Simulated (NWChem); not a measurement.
**U-r2SCAN/pcseg-2 run of NO (nitric oxide)**

Wanted: energy and gradient of NO (nitric oxide). 

The calculation is run with NWChem 7.3.0.

1 further run of the same task is left out (set aside as unsound or not needed).

**Measured values to compare with.**

NIST CCCBDB quotes, for the gas: dipole moment 0.15 D.

The results are compared with them further down.

## Step 1: The system as given

NO: 2 atoms, total charge 0, spin state doublet. As SMILES, `[N]=O`. The shape is that of a PBE0-D4/def2-TZVP optimisation.

Bond lengths: N1–O2 1.140 Å.

## Step 2: Energy and gradient at U-r2SCAN/pcseg-2

Input file no.nw:

```
START no
memory stack 880 mb heap 220 mb global 1100 mb

GEOMETRY units angstroms noautosym nocenter noautoz
   N    -0.483620    0.177030   -0.243990
   O     0.483620   -0.177030    0.243990
END

BASIS spherical bse
   * library pcseg-2
END

DFT
   xc r2scan
   mult 2
   grid xfine
   convergence energy 1e-08
   iterations 100
   mulliken
END

TASK dft gradient
```

Command:

```bash
$ nwchem no.nw > no.out
```

Output:

```text
[...]
          Wavefunction type:  spin polarized.
          No. of atoms     :     2
          No. of electrons :    15
[...]
          Charge           :     0
          Spin multiplicity:     2
[...]
          AO basis - number of functions:    60
[...]
              XC Information
              --------------
                      r^2SCAN Method XC Functional
               r^2SCAN metaGGA Exchange Functional  1.000
                     r^2SCAN Correlation Potential  1.000
[...]
 d= 0,ls=0.0,diis     1   -129.8354946008 -1.56D+02  6.92D-03  1.33D-01     1.1
[...]
 d= 0,ls=0.0,diis     9   -129.8786486272 -4.40D-09  2.36D-06  2.33D-08     8.7
[...]
         Total DFT energy =     -129.878648627168
      One electron energy =     -228.416815745509
           Coulomb energy =       87.846003705934
    Exchange-Corr. energy =      -15.308149067268
 Nuclear repulsion energy =       26.000312479675
[...]
      Total Density - Mulliken Population Analysis
     ---------------------------------------------
    Atom       Charge   Shell Charges
 -----------   ------   -------------------------------------------------------
    1 N    7     6.91   2.00  0.66  0.82  0.38  1.43  1.29  0.26  0.01  0.06  0.01
    2 O    8     8.09   2.00  0.66  0.89  0.32  1.96  1.82  0.39  0.01  0.05  0.01
[...]
      <S2> =      0.7535 (Exact =     0.7500)
[...]
  wavefunction    = open shell
                         DFT ENERGY GRADIENTS
    atom               coordinates                        gradient
                 x          y          z           x          y          z
   1 N      -0.913909   0.334538  -0.461074    0.015118  -0.005534   0.007627
   2 O       0.913909  -0.334538   0.461074   -0.015118   0.005534  -0.007627
[...]
```

It took 12 s on 1 thread of Intel Xeon Platinum 8488C (Sapphire Rapids), shared host; peak memory 0.12 GiB.

## Step 3: Summary of results

Level: U-r2SCAN/pcseg-2.

| quantity | value |
| --- | --- |
| total energy | -129.87865 Eh |
| dipole moment | 0.17 D |
| HOMO energy (highest over α and β) | -4.86 eV |
| LUMO energy (lowest over α and β) | -3.88 eV |
| ⟨S²⟩ | 0.753 |
| largest force on an atom | 0.916 eV/Å |

In words: The largest force is 0.92 eV/Å: the shape isn't a stationary point for this species at this level. Experiment gives 0.15 D for the dipole moment (NIST CCCBDB), so the computed value is 0.02 D (16 %) too high.
